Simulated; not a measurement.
# SiNH (triplet): PBE, BLYP, r2SCAN, B97M-V, PBE0, B3LYP over vertical spin and charge gaps, def2-QZVPP

Aim: run SiNH (triplet) with these functionals over vertical spin and charge gaps, and hold them against the top wave-function level at the same points.

Method: def2-QZVPP, all electrons in the functionals; program: unnamed code, Gaussian basis.

To be run: PBE, BLYP, r2SCAN, B97M-V, PBE0, B3LYP, at charge 0, triplet; charge 0, singlet; charge 0, quintet; charge 1, doublet; charge 1, quartet.

2 further runs of the same task are left out: 2 set aside as unsound or not needed.

## (1) The system

The geometry is a PBE0/def2-TZVP stationary point (not a proven minimum).

3 atoms, charge 0, spin multiplicity 3.

Atoms are counted from 1 here; the program's logs count them from 0.

Bond lengths: Si1–N2 1.701 Å, N2–H3 1.020 Å. Angles: Si1–N2–H3 125.4°.

Geometry (Å):

```xyz
3

Si    0.0000    0.0330    0.6059
N     0.0000   -0.1138   -1.0890
H     0.0000    0.6631   -1.7496
```

No dispersion term is added; B97M-V holds VV10 nonlocal correlation. B3LYP takes the VWN-RPA correlation.

The geometry shown and the zero of energy belong to the point charge 0, triplet. The yardstick, UCCSD(T), and other wave-function levels (R restricted, U unrestricted, valence and pair active spaces) come from earlier runs.

## (2) PBE, charge 0, triplet

in.yaml

```yaml
crystal:
  periodic: [false, false, false]
  atoms:
    - {symbol: Si, position_ang: [0.000000, 0.032951, 0.605869]}
    - {symbol: N, position_ang: [0.000000, -0.113788, -1.088955]}
    - {symbol: H, position_ang: [0.000000, 0.663088, -1.749585]}
basis:
  gaussian: {orbitals: "def2-QZVPP.json"}
magnetization: {spin_polarized: true, initial_magnetization: 2}
hamiltonian: {xc: {name: PBE}}
output: {orbitals: {seedname: orbitals}}
```

Launch:

```bash
dft run in.yaml --threads 2 --pin off --events-out ev --progress --plain --max-ram 23808MiB --backend cuda --devices 0, --max-vram 18GiB
```

Output, shortened:

```text
Functional definition: PBE
  name "PBE"
  cite "Perdew, Burke & Ernzerhof, Phys. Rev. Lett. 77, 3865 (1996) doi:10.1103/PhysRevLett.77.3865"
  parent pbe
[...]
590 factors; their error is unknown
[...]
mean field -9375.38322894 eV, -344.5389788004 hartree, gradient 3.6e-6 eV, S^2 2.004824; 13 other end points of the search recorded, 0 dependent functions left out
reference -9375.38326417 eV, -344.5389800951 hartree; 12, 10 occupied and 145, 147 virtual orbitals, 590 factors
Total energy: -9375.38326417 eV, -344.5389800951 hartree
```

Wall time 14 s (1 × H100 (card shared with other runs) with 2 threads of AMD EPYC 7R13, shared host); peak host memory 0.8 GiB.

From the report: ⟨S²⟩ of the determinant 2.005 (pure triplet: 2.00).

## (3) PBE, charge 0, singlet

Edit in.yaml of step 2 so:

```diff
@@ -8,3 +8,3 @@
   gaussian: {orbitals: "def2-QZVPP.json"}
-magnetization: {spin_polarized: true, initial_magnetization: 2}
+magnetization: {spin_polarized: true, initial_magnetization: 0}
 hamiltonian: {xc: {name: PBE}}
```

The command is unchanged.

Output, shortened:

```text
Functional definition: PBE
  name "PBE"
  cite "Perdew, Burke & Ernzerhof, Phys. Rev. Lett. 77, 3865 (1996) doi:10.1103/PhysRevLett.77.3865"
  parent pbe
[...]
590 factors; their error is unknown
[...]
mean field -9378.12422003 eV, -344.6397083650 hartree, gradient 1.8e-5 eV, S^2 0.000000; 0 other end points of the search recorded, 0 dependent functions left out
reference -9378.12425177 eV, -344.6397095317 hartree; 11, 11 occupied and 146, 146 virtual orbitals, 590 factors
Total energy: -9378.12425177 eV, -344.6397095317 hartree
```

Run time: 1.2 s. Hardware: 1 × H100 (card shared with other runs) with 2 threads of AMD EPYC 7R13, shared host; peak host memory 0.78 GiB.

From the report: ⟨S²⟩ of the determinant 0.000 (pure singlet: 0.00).

From charge 0, triplet: -63.2 kcal/mol.

## (4) PBE, charge 0, quintet

Edit in.yaml of step 3 so:

```diff
@@ -8,3 +8,3 @@
   gaussian: {orbitals: "def2-QZVPP.json"}
-magnetization: {spin_polarized: true, initial_magnetization: 0}
+magnetization: {spin_polarized: true, initial_magnetization: 4}
 hamiltonian: {xc: {name: PBE}}
```

The command is unchanged.

Output, shortened:

```text
Functional definition: PBE
  name "PBE"
  cite "Perdew, Burke & Ernzerhof, Phys. Rev. Lett. 77, 3865 (1996) doi:10.1103/PhysRevLett.77.3865"
  parent pbe
[...]
590 factors; their error is unknown
[...]
mean field -9372.15900977 eV, -344.4204909315 hartree, gradient 2.9e-5 eV, S^2 6.004132; 4 other end points of the search recorded, 0 dependent functions left out
reference -9372.15904620 eV, -344.4204922704 hartree; 13, 9 occupied and 144, 148 virtual orbitals, 590 factors
Total energy: -9372.15904620 eV, -344.4204922704 hartree
```

Run time: 2.3 s. Hardware: 1 × H100 (card shared with other runs) with 2 threads of AMD EPYC 7R13, shared host; peak host memory 0.79 GiB.

From the report: ⟨S²⟩ of the determinant 6.004 (pure quintet: 6.00).

From charge 0, triplet: +74.4 kcal/mol.

## (5) PBE, charge 1, doublet

Edit in.yaml of step 4 so:

```diff
@@ -8,3 +8,4 @@
   gaussian: {orbitals: "def2-QZVPP.json"}
-magnetization: {spin_polarized: true, initial_magnetization: 4}
+total_charge: 1
+magnetization: {spin_polarized: true, initial_magnetization: 1}
 hamiltonian: {xc: {name: PBE}}
```

Launched as before.

Output, shortened:

```text
Functional definition: PBE
  name "PBE"
  cite "Perdew, Burke & Ernzerhof, Phys. Rev. Lett. 77, 3865 (1996) doi:10.1103/PhysRevLett.77.3865"
  parent pbe
[...]
590 factors; their error is unknown
[...]
mean field -9368.23360952 eV, -344.2762351329 hartree, gradient 9.6e-6 eV, S^2 0.768334; 4 other end points of the search recorded, 0 dependent functions left out
reference -9368.23364326 eV, -344.2762363731 hartree; 11, 10 occupied and 146, 147 virtual orbitals, 590 factors
Total energy: -9368.23364326 eV, -344.2762363731 hartree
```

It took 1.8 s on 1 × H100 (card shared with other runs) with 2 threads of AMD EPYC 7R13, shared host; peak host memory 0.8 GiB.

From the report: ⟨S²⟩ of the determinant 0.768 (pure doublet: 0.75).

From charge 0, triplet: +164.9 kcal/mol.

## (6) PBE, charge 1, quartet

Edit in.yaml of step 5 so:

```diff
@@ -9,3 +9,3 @@
 total_charge: 1
-magnetization: {spin_polarized: true, initial_magnetization: 1}
+magnetization: {spin_polarized: true, initial_magnetization: 3}
 hamiltonian: {xc: {name: PBE}}
```

The command is unchanged.

Output, shortened:

```text
Functional definition: PBE
  name "PBE"
  cite "Perdew, Burke & Ernzerhof, Phys. Rev. Lett. 77, 3865 (1996) doi:10.1103/PhysRevLett.77.3865"
  parent pbe
[...]
590 factors; their error is unknown
[...]
mean field -9364.88373155 eV, -344.1531293884 hartree, gradient 2.9e-6 eV, S^2 3.756733; 15 other end points of the search recorded, 0 dependent functions left out
reference -9364.88377058 eV, -344.1531308226 hartree; 12, 9 occupied and 145, 148 virtual orbitals, 590 factors
Total energy: -9364.88377058 eV, -344.1531308226 hartree
```

It took 7 s on 1 × H100 (card shared with other runs) with 2 threads of AMD EPYC 7R13, shared host; peak host memory 0.8 GiB.

From the report: ⟨S²⟩ of the determinant 3.757 (pure quartet: 3.75).

From charge 0, triplet: +242.1 kcal/mol.

## (7) BLYP, charge 0, triplet

Edit in.yaml of step 6 so:

```diff
@@ -8,5 +8,3 @@
   gaussian: {orbitals: "def2-QZVPP.json"}
-total_charge: 1
-magnetization: {spin_polarized: true, initial_magnetization: 3}
-hamiltonian: {xc: {name: PBE}}
-output: {orbitals: {seedname: orbitals}}
+magnetization: {spin_polarized: true, initial_magnetization: 2}
+hamiltonian: {xc: {name: BLYP}}
```

The command is unchanged.

Output, shortened:

```text
Functional definition: BLYP
  name "BLYP"
  cite "Becke, Phys. Rev. A 38, 3098 (1988) doi:10.1103/PhysRevA.38.3098"
  cite "Lee, Yang & Parr, Phys. Rev. B 37, 785 (1988) doi:10.1103/PhysRevB.37.785"
[...]
590 factors; their error is unknown
[...]
mean field -9381.02946798 eV, -344.7464742581 hartree, gradient 1.1e-5 eV, S^2 2.004372; 13 other end points of the search recorded, 0 dependent functions left out
reference -9381.02972140 eV, -344.7464835711 hartree; 12, 10 occupied and 145, 147 virtual orbitals, 590 factors
Total energy: -9381.02972140 eV, -344.7464835711 hartree
```

It took 11 s on 1 × H100 (card shared with other runs) with 2 threads of AMD EPYC 7R13, shared host; peak host memory 0.8 GiB.

From the report: ⟨S²⟩ of the determinant 2.004 (pure triplet: 2.00).

## (8) BLYP, charge 0, singlet

Edit in.yaml of step 7 so:

```diff
@@ -8,3 +8,3 @@
   gaussian: {orbitals: "def2-QZVPP.json"}
-magnetization: {spin_polarized: true, initial_magnetization: 2}
+magnetization: {spin_polarized: true, initial_magnetization: 0}
 hamiltonian: {xc: {name: BLYP}}
```

Same command.

Output, shortened:

```text
Functional definition: BLYP
  name "BLYP"
  cite "Becke, Phys. Rev. A 38, 3098 (1988) doi:10.1103/PhysRevA.38.3098"
  cite "Lee, Yang & Parr, Phys. Rev. B 37, 785 (1988) doi:10.1103/PhysRevB.37.785"
[...]
590 factors; their error is unknown
[...]
mean field -9383.83959319 eV, -344.8497444549 hartree, gradient 1.2e-5 eV, S^2 0.000000; 0 other end points of the search recorded, 0 dependent functions left out
reference -9383.83983828 eV, -344.8497534618 hartree; 11, 11 occupied and 146, 146 virtual orbitals, 590 factors
Total energy: -9383.83983828 eV, -344.8497534618 hartree
```

Run time: 1.5 s. Hardware: 1 × H100 (card shared with other runs) with 2 threads of AMD EPYC 7R13, shared host; peak host memory 0.78 GiB.

From the report: ⟨S²⟩ of the determinant 0.000 (pure singlet: 0.00).

From charge 0, triplet: -64.8 kcal/mol.

## (9) BLYP, charge 0, quintet

Edit in.yaml of step 8 so:

```diff
@@ -8,3 +8,3 @@
   gaussian: {orbitals: "def2-QZVPP.json"}
-magnetization: {spin_polarized: true, initial_magnetization: 0}
+magnetization: {spin_polarized: true, initial_magnetization: 4}
 hamiltonian: {xc: {name: BLYP}}
```

The command is unchanged.

Output, shortened:

```text
Functional definition: BLYP
  name "BLYP"
  cite "Becke, Phys. Rev. A 38, 3098 (1988) doi:10.1103/PhysRevA.38.3098"
  cite "Lee, Yang & Parr, Phys. Rev. B 37, 785 (1988) doi:10.1103/PhysRevB.37.785"
[...]
590 factors; their error is unknown
[...]
mean field -9377.54399232 eV, -344.6183853900 hartree, gradient 3.0e-5 eV, S^2 6.004294; 5 other end points of the search recorded, 0 dependent functions left out
reference -9377.54424478 eV, -344.6183946680 hartree; 13, 9 occupied and 144, 148 virtual orbitals, 590 factors
Total energy: -9377.54424478 eV, -344.6183946680 hartree
```

It took 2.4 s on 1 × H100 (card shared with other runs) with 2 threads of AMD EPYC 7R13, shared host; peak host memory 0.79 GiB.

From the report: ⟨S²⟩ of the determinant 6.004 (pure quintet: 6.00).

From charge 0, triplet: +80.4 kcal/mol.

## (10) BLYP, charge 1, doublet

Edit in.yaml of step 9 so:

```diff
@@ -8,3 +8,4 @@
   gaussian: {orbitals: "def2-QZVPP.json"}
-magnetization: {spin_polarized: true, initial_magnetization: 4}
+total_charge: 1
+magnetization: {spin_polarized: true, initial_magnetization: 1}
 hamiltonian: {xc: {name: BLYP}}
```

The command is unchanged.

Output, shortened:

```text
Functional definition: BLYP
  name "BLYP"
  cite "Becke, Phys. Rev. A 38, 3098 (1988) doi:10.1103/PhysRevA.38.3098"
  cite "Lee, Yang & Parr, Phys. Rev. B 37, 785 (1988) doi:10.1103/PhysRevB.37.785"
[...]
590 factors; their error is unknown
[...]
mean field -9374.09101157 eV, -344.4914906880 hartree, gradient 2.8e-6 eV, S^2 0.764332; 4 other end points of the search recorded, 0 dependent functions left out
reference -9374.09126318 eV, -344.4914999345 hartree; 11, 10 occupied and 146, 147 virtual orbitals, 590 factors
Total energy: -9374.09126318 eV, -344.4914999345 hartree
```

Run time: 4.6 s. Hardware: 1 × H100 (card shared with other runs) with 2 threads of AMD EPYC 7R13, shared host; peak host memory 0.8 GiB.

From the report: ⟨S²⟩ of the determinant 0.764 (pure doublet: 0.75).

From charge 0, triplet: +160.0 kcal/mol.

## (11) BLYP, charge 1, quartet

Edit in.yaml of step 10 so:

```diff
@@ -9,3 +9,3 @@
 total_charge: 1
-magnetization: {spin_polarized: true, initial_magnetization: 1}
+magnetization: {spin_polarized: true, initial_magnetization: 3}
 hamiltonian: {xc: {name: BLYP}}
```

Same command.

Output, shortened:

```text
Functional definition: BLYP
  name "BLYP"
  cite "Becke, Phys. Rev. A 38, 3098 (1988) doi:10.1103/PhysRevA.38.3098"
  cite "Lee, Yang & Parr, Phys. Rev. B 37, 785 (1988) doi:10.1103/PhysRevB.37.785"
[...]
590 factors; their error is unknown
[...]
mean field -9370.61272137 eV, -344.3636658811 hartree, gradient 2.7e-6 eV, S^2 3.754623; 12 other end points of the search recorded, 0 dependent functions left out
reference -9370.61297626 eV, -344.3636752481 hartree; 12, 9 occupied and 145, 148 virtual orbitals, 590 factors
Total energy: -9370.61297626 eV, -344.3636752481 hartree
```

Wall time 6 s (1 × H100 (card shared with other runs) with 2 threads of AMD EPYC 7R13, shared host); peak host memory 0.8 GiB.

From the report: ⟨S²⟩ of the determinant 3.755 (pure quartet: 3.75).

From charge 0, triplet: +240.2 kcal/mol.

## (12) r2SCAN, charge 0, triplet

Edit in.yaml of step 11 so:

```diff
@@ -8,4 +8,3 @@
   gaussian: {orbitals: "def2-QZVPP.json"}
-total_charge: 1
-magnetization: {spin_polarized: true, initial_magnetization: 3}
-hamiltonian: {xc: {name: BLYP}}
+magnetization: {spin_polarized: true, initial_magnetization: 2}
+hamiltonian: {xc: {name: r2SCAN}}
```

The command is unchanged.

Output, shortened:

```text
Functional definition: r2SCAN
  name "r2SCAN"
  cite "Furness, Kaplan, Ning, Perdew & Sun, J. Phys. Chem. Lett. 11, 8208 (2020) doi:10.1021/acs.jpclett.0c02405"
  cite "Furness, Kaplan, Ning, Perdew & Sun, J. Phys. Chem. Lett. 11, 9248 (2020) doi:10.1021/acs.jpclett.0c03077"
  parent r2scan
[...]
590 factors; their error is unknown
[...]
mean field -9379.48819550 eV, -344.6898335393 hartree, gradient 3.2e-6 eV, S^2 2.013142; 12 other end points of the search recorded, 0 dependent functions left out
reference -9379.48821029 eV, -344.6898340828 hartree; 12, 10 occupied and 145, 147 virtual orbitals, 590 factors
Total energy: -9379.48821029 eV, -344.6898340828 hartree
```

Wall time 11 s (1 × H100 (card shared with other runs) with 2 threads of AMD EPYC 7R13, shared host); peak host memory 0.82 GiB.

From the report: ⟨S²⟩ of the determinant 2.013 (pure triplet: 2.00).

## (13) r2SCAN, charge 0, singlet

Edit in.yaml of step 12 so:

```diff
@@ -8,3 +8,3 @@
   gaussian: {orbitals: "def2-QZVPP.json"}
-magnetization: {spin_polarized: true, initial_magnetization: 2}
+magnetization: {spin_polarized: true, initial_magnetization: 0}
 hamiltonian: {xc: {name: r2SCAN}}
```

The command is unchanged.

Output, shortened:

```text
Functional definition: r2SCAN
  name "r2SCAN"
  cite "Furness, Kaplan, Ning, Perdew & Sun, J. Phys. Chem. Lett. 11, 8208 (2020) doi:10.1021/acs.jpclett.0c02405"
  cite "Furness, Kaplan, Ning, Perdew & Sun, J. Phys. Chem. Lett. 11, 9248 (2020) doi:10.1021/acs.jpclett.0c03077"
  parent r2scan
[...]
590 factors; their error is unknown
[...]
mean field -9382.04028653 eV, -344.7836211548 hartree, gradient 3.9e-5 eV, S^2 0.000000; 1 other end points of the search recorded, 0 dependent functions left out
reference -9382.04030019 eV, -344.7836216566 hartree; 11, 11 occupied and 146, 146 virtual orbitals, 590 factors
Total energy: -9382.04030019 eV, -344.7836216566 hartree
```

It took 1.5 s on 1 × H100 (card shared with other runs) with 2 threads of AMD EPYC 7R13, shared host; peak host memory 0.8 GiB.

From the report: ⟨S²⟩ of the determinant 0.000 (pure singlet: 0.00).

From charge 0, triplet: -58.9 kcal/mol.

## (14) r2SCAN, charge 0, quintet

Edit in.yaml of step 13 so:

```diff
@@ -8,3 +8,3 @@
   gaussian: {orbitals: "def2-QZVPP.json"}
-magnetization: {spin_polarized: true, initial_magnetization: 0}
+magnetization: {spin_polarized: true, initial_magnetization: 4}
 hamiltonian: {xc: {name: r2SCAN}}
```

Same command.

Output, shortened:

```text
Functional definition: r2SCAN
  name "r2SCAN"
  cite "Furness, Kaplan, Ning, Perdew & Sun, J. Phys. Chem. Lett. 11, 8208 (2020) doi:10.1021/acs.jpclett.0c02405"
  cite "Furness, Kaplan, Ning, Perdew & Sun, J. Phys. Chem. Lett. 11, 9248 (2020) doi:10.1021/acs.jpclett.0c03077"
  parent r2scan
[...]
590 factors; their error is unknown
[...]
mean field -9376.63209479 eV, -344.5848737741 hartree, gradient 6.0e-5 eV, S^2 6.008833; 1 other end points of the search recorded, 0 dependent functions left out
reference -9376.63211002 eV, -344.5848743337 hartree; 13, 9 occupied and 144, 148 virtual orbitals, 590 factors
Total energy: -9376.63211002 eV, -344.5848743337 hartree
```

It took 1.6 s on 1 × H100 (card shared with other runs) with 2 threads of AMD EPYC 7R13, shared host; peak host memory 0.8 GiB.

From the report: ⟨S²⟩ of the determinant 6.009 (pure quintet: 6.00).

From charge 0, triplet: +65.9 kcal/mol.

## (15) r2SCAN, charge 1, doublet

Edit in.yaml of step 14 so:

```diff
@@ -8,3 +8,4 @@
   gaussian: {orbitals: "def2-QZVPP.json"}
-magnetization: {spin_polarized: true, initial_magnetization: 4}
+total_charge: 1
+magnetization: {spin_polarized: true, initial_magnetization: 1}
 hamiltonian: {xc: {name: r2SCAN}}
```

The command is unchanged.

Output, shortened:

```text
Functional definition: r2SCAN
  name "r2SCAN"
  cite "Furness, Kaplan, Ning, Perdew & Sun, J. Phys. Chem. Lett. 11, 8208 (2020) doi:10.1021/acs.jpclett.0c02405"
  cite "Furness, Kaplan, Ning, Perdew & Sun, J. Phys. Chem. Lett. 11, 9248 (2020) doi:10.1021/acs.jpclett.0c03077"
  parent r2scan
[...]
590 factors; their error is unknown
[...]
mean field -9372.26493638 eV, -344.4243836627 hartree, gradient 8.6e-6 eV, S^2 0.796105; 7 other end points of the search recorded, 0 dependent functions left out
reference -9372.26494830 eV, -344.4243841008 hartree; 11, 10 occupied and 146, 147 virtual orbitals, 590 factors
Total energy: -9372.26494830 eV, -344.4243841008 hartree
```

It took 13 s on 1 × H100 (card shared with other runs) with 2 threads of AMD EPYC 7R13, shared host; peak host memory 0.81 GiB.

From the report: ⟨S²⟩ of the determinant 0.796 (pure doublet: 0.75).

From charge 0, triplet: +166.6 kcal/mol.

## (16) r2SCAN, charge 1, quartet

Edit in.yaml of step 15 so:

```diff
@@ -9,3 +9,3 @@
 total_charge: 1
-magnetization: {spin_polarized: true, initial_magnetization: 1}
+magnetization: {spin_polarized: true, initial_magnetization: 3}
 hamiltonian: {xc: {name: r2SCAN}}
```

The command is unchanged.

Output, shortened:

```text
Functional definition: r2SCAN
  name "r2SCAN"
  cite "Furness, Kaplan, Ning, Perdew & Sun, J. Phys. Chem. Lett. 11, 8208 (2020) doi:10.1021/acs.jpclett.0c02405"
  cite "Furness, Kaplan, Ning, Perdew & Sun, J. Phys. Chem. Lett. 11, 9248 (2020) doi:10.1021/acs.jpclett.0c03077"
  parent r2scan
[...]
590 factors; their error is unknown
[...]
mean field -9369.14227240 eV, -344.3096278780 hartree, gradient 6.6e-6 eV, S^2 3.772689; 9 other end points of the search recorded, 0 dependent functions left out
reference -9369.14228717 eV, -344.3096284208 hartree; 12, 9 occupied and 145, 148 virtual orbitals, 590 factors
Total energy: -9369.14228717 eV, -344.3096284208 hartree
```

Run time: 3.9 s. Hardware: 1 × H100 (card shared with other runs) with 2 threads of AMD EPYC 7R13, shared host; peak host memory 0.81 GiB.

From the report: ⟨S²⟩ of the determinant 3.773 (pure quartet: 3.75).

From charge 0, triplet: +238.6 kcal/mol.

## (17) B97M-V, charge 0, triplet

Edit in.yaml of step 16 so:

```diff
@@ -8,4 +8,3 @@
   gaussian: {orbitals: "def2-QZVPP.json"}
-total_charge: 1
-magnetization: {spin_polarized: true, initial_magnetization: 3}
-hamiltonian: {xc: {name: r2SCAN}}
+magnetization: {spin_polarized: true, initial_magnetization: 2}
+hamiltonian: {xc: {name: B97M-V}}
```

Launched as before.

Output, shortened:

```text
Functional definition: B97M-V
  name "B97M-V"
  cite "Mardirossian & Head-Gordon, J. Chem. Phys. 142, 074111 (2015) doi:10.1063/1.4907719"
  cite "Becke, J. Chem. Phys. 107, 8554 (1997) doi:10.1063/1.475007"
  cite "Vydrov & Van Voorhis, J. Chem. Phys. 133, 244103 (2010) doi:10.1063/1.3521275"
  # Of w^i u^j: cxij and so on, Table III.
[...]
  gx(w, u) = cx00 + cx01*u + cx02*u^2 + (cx10 + cx11*u)*w
[...]
  gos(w, u) = cos00 + cos01*u + cos03*u^3 + cos10*w + cos32*w^3*u^2
[...]
      + integral(e_c_pw_mod_opposite_spin*gos(b97_w_opposite, b97_u_opposite)) + vv10(b, c)
590 factors; their error is unknown
[...]
mean field -9378.56464399 eV, -344.6558936473 hartree, gradient 9.3e-6 eV, S^2 2.006588; 12 other end points of the search recorded, 0 dependent functions left out
reference -9378.56469498 eV, -344.6558955212 hartree; 12, 10 occupied and 145, 147 virtual orbitals, 590 factors
Total energy: -9378.56469498 eV, -344.6558955212 hartree
```

Run time: 19 s. Hardware: 1 × H100 (card shared with other runs) with 2 threads of AMD EPYC 7R13, shared host; peak host memory 0.86 GiB.

From the report: ⟨S²⟩ of the determinant 2.007 (pure triplet: 2.00).

## (18) B97M-V, charge 0, singlet

Edit in.yaml of step 17 so:

```diff
@@ -8,3 +8,3 @@
   gaussian: {orbitals: "def2-QZVPP.json"}
-magnetization: {spin_polarized: true, initial_magnetization: 2}
+magnetization: {spin_polarized: true, initial_magnetization: 0}
 hamiltonian: {xc: {name: B97M-V}}
```

Same command.

Output, shortened:

```text
Functional definition: B97M-V
  name "B97M-V"
  cite "Mardirossian & Head-Gordon, J. Chem. Phys. 142, 074111 (2015) doi:10.1063/1.4907719"
  cite "Becke, J. Chem. Phys. 107, 8554 (1997) doi:10.1063/1.475007"
  cite "Vydrov & Van Voorhis, J. Chem. Phys. 133, 244103 (2010) doi:10.1063/1.3521275"
  # Of w^i u^j: cxij and so on, Table III.
[...]
  gx(w, u) = cx00 + cx01*u + cx02*u^2 + (cx10 + cx11*u)*w
[...]
  gos(w, u) = cos00 + cos01*u + cos03*u^3 + cos10*w + cos32*w^3*u^2
[...]
      + integral(e_c_pw_mod_opposite_spin*gos(b97_w_opposite, b97_u_opposite)) + vv10(b, c)
590 factors; their error is unknown
[...]
mean field -9381.30786197 eV, -344.7567050486 hartree, gradient 1.4e-5 eV, S^2 0.000000; 1 other end points of the search recorded, 0 dependent functions left out
reference -9381.30790985 eV, -344.7567068082 hartree; 11, 11 occupied and 146, 146 virtual orbitals, 590 factors
Total energy: -9381.30790985 eV, -344.7567068082 hartree
```

Wall time 1.8 s (1 × H100 (card shared with other runs) with 2 threads of AMD EPYC 7R13, shared host); peak host memory 0.82 GiB.

From the report: ⟨S²⟩ of the determinant 0.000 (pure singlet: 0.00).

From charge 0, triplet: -63.3 kcal/mol.

(Continued in part 2 of 2.)
